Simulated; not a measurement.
## Data sheet: Sn (DFT)

Sn:
```
Sn
1.0
   -2.90282     2.90282     1.55305
    2.90282    -2.90282     1.55305
    2.90282     2.90282    -1.55305
Sn
2
Direct
  0.75000   0.25000   0.50000
  0.00000   0.00000   0.00000
```

Space group I4_1/amd (No. 141), β-Sn type; conventional cell a = 5.8056 Å, b = 5.8056 Å, c = 3.1061 Å, α = 90.00°, β = 90.00°, γ = 90.00°.

Method: the unnamed program at the LDA level (PAW). Geometry: relaxed at this level of theory. Other levels are named where they apply.

**Cell and energy**

```yaml
volume_per_atom: 26.17 Å³
density: 7.53 g/cm³
```

**Electronic structure**

```yaml
electronic_character: metallic (no gap)
Density of states at the Fermi level: 0.46 states/eV per atom (mean over ±0.08 eV)
```

**Mechanics**

```yaml
Bulk modulus (Birch–Murnaghan fit): 601 kbar
Pressure derivative B′: 4.8
Elastic constants (relaxed ions, GPa): C11 = 83.4, C12 = 60.5, C13 = 33.7, C33 = 115, C44 = 24.7, C66 = 25.2
mechanical_stability: stable (all eigenvalues of C positive)
hill_bulk_and_shear_moduli: 59.7 and 23.3 GPa
Young's modulus: 61.9 GPa
Poisson's ratio: 0.33
debye_temperature_from_the_elastic_constants: 198 K
```

Measured values beside these (the calculation is for a static lattice, so differences also hold thermal and zero-point effects unless the basis says static lattice):

| quantity | measured | LDA | basis and source |
|---|---|---|---|
| B₀ (GPa) | 57.0 | 60.1 | temperature not stated; as given in Tao Chen, Fengbo Yuan, Jianchuan Liu et al., Physical Review Materials (2023), arXiv:2209.05059 |
| C11 (GPa) | 75.3 | 83.4 | temperature not stated; as given in Daniel N. Blaschke, Journal of Physics and Chemistry of Solids (2018), arXiv:1804.01586 |
| C12 (GPa) | 61.6 | 60.5 | temperature not stated; as given in Daniel N. Blaschke, Journal of Physics and Chemistry of Solids (2018), arXiv:1804.01586 |
| C13 (GPa) | 44.0 | 33.7 | temperature not stated; as given in Daniel N. Blaschke, Journal of Physics and Chemistry of Solids (2018), arXiv:1804.01586 |
| C33 (GPa) | 95.5 | 115 | temperature not stated; as given in Daniel N. Blaschke, Journal of Physics and Chemistry of Solids (2018), arXiv:1804.01586 |
| C44 (GPa) | 21.9 | 24.7 | temperature not stated; as given in Daniel N. Blaschke, Journal of Physics and Chemistry of Solids (2018), arXiv:1804.01586 |

The cell was relaxed with LDA under the symmetry of its start. As this level gives no gap, shear constants depend on the k-mesh and smearing (Fermi–Dirac, 0.1 eV here). Axis ratios of metals converge slowly with the k-mesh, so a and c are less sure than the volume. On the denser mesh and wider smearing of the elastic run this cell carries a stress of 0.5 GPa. Spin–orbit coupling is left out wherever it is not named.

Potentials: the later of the program's two PAW sets.
